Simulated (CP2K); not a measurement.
# AM1 run of PF3 (phosphorus trifluoride)

Aim: the vertical electron affinity of PF3 (phosphorus trifluoride) at AM1, from 2 runs. 

Program for the calculation: CP2K 2026.2.

4 further runs of the same task are left out: 2 that didn't finish, 2 set aside as unsound or not needed.

**The experiment to reproduce.**

From NIST CCCBDB, for the gas: dipole moment 1.03 D.

The runs below are set against these values where they give the same quantity.

### 1 The structure to begin with

PF3 has 4 atoms, charge 0, and is taken as a singlet. As SMILES, `FP(F)F`. Geometry: relaxed at PBE0-D4/def2-TZVP.

Bond lengths: F1–P2 1.572 Å, P2–F3 1.572 Å, P2–F4 1.572 Å. Angles: F1–P2–F3 97.6°, F1–P2–F4 97.6°, F3–P2–F4 97.6°.

### 2 A single-point energy at AM1

Input file calc.inp:

```
&global
   project_name calc
   run_type ENERGY
   print_level MEDIUM
&end global
&force_eval
   method QS
   &dft
      &qs
         method AM1
         eps_default 1.0E-10
         &se
            &coulomb
               cutoff [angstrom] 50
               rc_range [angstrom] 0
            &end coulomb
            &exchange
               cutoff [angstrom] 50
               rc_range [angstrom] 0
            &end exchange
         &end se
      &end qs
      &poisson
         periodic NONE
         poisson_solver ANALYTIC
      &end poisson
      &scf
         scf_guess ATOMIC
         eps_scf 1.0E-07
         max_scf 50
         &ot
            minimizer CG
            preconditioner FULL_ALL
         &end ot
         &outer_scf
            eps_scf 1.0E-07
            max_scf 8
         &end outer_scf
      &end scf
      &print
         &moments
            periodic F
            reference COM
            max_moment 1
         &end moments
         &mo_cubes
            nlumo 3
            nhomo -1
            write_cube F
         &end mo_cubes
         &hirshfeld OFF
         &end hirshfeld
      &end print
   &end dft
   &subsys
      &cell
         abc 17.9 17.7 17.6
         periodic NONE
      &end cell
      &coord
         F      0.834400    -0.663200     0.874500
         P     -0.297500     0.314600     0.392300
         F     -1.061900    -0.696500    -0.536900
         F      0.525000     1.045200    -0.730000
      &end coord
      &topology
         &center_coordinates
         &end center_coordinates
      &end topology
   &end subsys
&end force_eval
```

Started as:

```console
$ OMP_NUM_THREADS=1 cp2k.psmp -i calc.inp > calc.out 2>&1
```

Standard output:

```text
CP2K| version string:                                       CP2K version 2026.2
[...]
 GLOBAL| Method name                                                        CP2K
[...]
 GLOBAL| Run type                                                         ENERGY
[...]
                             - Atoms:                                          4
[...]
                             - Spherical basis functions:                     16
[...]
 Number of electrons:                                                         26
[...]
     1 OT CG       0.15E+00    0.0     0.30735187       -55.6874381327 -5.57E+01
[...]
    27 OT CG       0.99E-01    0.0     0.00000007       -58.3171175258 -3.84E-13
  *** SCF run converged in    27 steps ***
  Core-core repulsion energy [eV]:                           1661.23164801598136
  Core Hamiltonian energy [eV]:                             -2692.16863173897309
  Two-electron integral energy [eV]:                        -1111.90497335994905
  Electronic energy [eV]:                                   -3248.12111841894739
  Total energy [eV]:                                        -1586.88947040296625
  Atomic reference energy [eV]:                              1577.04305319027662
  Heat of formation [kcal/mol]:                              -227.06379309628176
[...]
 SE_DIPOLE| Moment [Debye]          0.88679120      -0.93795134      -1.16979402
 SE_DIPOLE| Derivative [a.u.]       0.00000000       0.00000000       0.00000000
 *** WARNING in qs_scf_post_se.F:140 :: Printing of MO cube files not ***
 *** implemented for Semi-Empirical method.                           ***
 ENERGY| Total FORCE_EVAL ( QS ) energy [hartree]            -58.317117525818958
[...]
```

Wall time 0.4 s (1 thread of Arm Neoverse V2, shared host).

### 3 The doublet anion

Input file run.inp:

```
&GLOBAL
  PROJECT_NAME run
  RUN_TYPE ENERGY
  PRINT_LEVEL MEDIUM
&END

&FORCE_EVAL
  METHOD QUICKSTEP
  &DFT
    CHARGE -1
    MULTIPLICITY 2
    UNRESTRICTED_KOHN_SHAM T
    # Quickstep
    &QS
      METHOD AM1
      EPS_DEFAULT 1.0E-10
      &SE
        &COULOMB
          CUTOFF [angstrom] 50
          RC_RANGE [angstrom] 0
        &END
        &EXCHANGE
          CUTOFF [angstrom] 50
          RC_RANGE [angstrom] 0
        &END
      &END
    &END
    &POISSON
      PERIODIC NONE
      POISSON_SOLVER ANALYTIC
    &END
    &SCF
      SCF_GUESS ATOMIC
      EPS_SCF 1.0E-07
      MAX_SCF 50
      &OT
        MINIMIZER CG
        PRECONDITIONER FULL_ALL
      &END
      &OUTER_SCF
        EPS_SCF 1.0E-07
        MAX_SCF 8
      &END
    &END
    &PRINT
      &MOMENTS
        PERIODIC F
        REFERENCE COM
        MAX_MOMENT 1
      &END
      &MO_CUBES
        NLUMO 3
        NHOMO -1
        WRITE_CUBE F
      &END
      &HIRSHFELD OFF
      &END
    &END
  &END
  &SUBSYS
    # vacuum box
    &CELL
      ABC 17.9 17.7 17.6
      PERIODIC NONE
    &END
    &COORD
      F      0.834400    -0.663200     0.874500
      P     -0.297500     0.314600     0.392300
      F     -1.061900    -0.696500    -0.536900
      F      0.525000     1.045200    -0.730000
    &END
    &TOPOLOGY
      &CENTER_COORDINATES
      &END
    &END
  &END
&END
```

Started as:

```console
$ OMP_NUM_THREADS=1 cp2k.psmp -i run.inp > run.out 2>&1
```

Standard output:

```text
CP2K| version string:                                       CP2K version 2026.2
[...]
 GLOBAL| Method name                                                        CP2K
[...]
 GLOBAL| Run type                                                         ENERGY
[...]
                             - Atoms:                                          4
[...]
                             - Spherical basis functions:                     16
[...]
 Number of electrons:                                                         14
[...]
     1 OT CG       0.15E+00    0.0     0.14049024       -56.2343315234 -5.62E+01
[...]
     5 OT CG       0.26E+01    0.0     0.00000009       -58.2600849523 -6.74E-12
  *** SCF run converged in     5 steps ***
  Core-core repulsion energy [eV]:                           1661.23164801598136
  Core Hamiltonian energy [eV]:                             -2730.54410016058955
  Two-electron integral energy [eV]:                        -1032.05016601626426
  Electronic energy [eV]:                                   -3246.56918316872179
  Total energy [eV]:                                        -1585.33753515274043
  Atomic reference energy [eV]:                              1577.04305319027662
  Heat of formation [kcal/mol]:                              -191.27531319092463
[...]
 SE_DIPOLE| Moment [Debye]          0.49326573       0.74396216      -0.68063183
 SE_DIPOLE| Derivative [a.u.]       0.00000000       0.00000000       0.00000000
 *** WARNING in qs_scf_post_se.F:140 :: Printing of MO cube files not ***
 *** implemented for Semi-Empirical method.                           ***
 ENERGY| Total FORCE_EVAL ( QS ) energy [hartree]            -58.260084952304624
[...]
```

Wall time 0.96 s (1 thread of Arm Neoverse V2, shared host).

### 4 What came out

At AM1:

| quantity | value |
| --- | --- |
| singlet PF3: total energy | -58.31712 Eh |
| singlet PF3: dipole moment | 1.74 D |
| singlet PF3: heat of formation | -227.1 kcal/mol |
| doublet anion: total energy | -58.26008 Eh |
| doublet anion: heat of formation | -191.3 kcal/mol |
| vertical electron affinity (to the doublet anion) | -1.552 eV |

The anion lies 1.55 eV (150 kJ/mol) above the neutral: the electron isn't bound at this level. Experiment gives 1.03 D for the dipole moment (NIST CCCBDB), so the computed value is 0.71 D (69 %) too high.
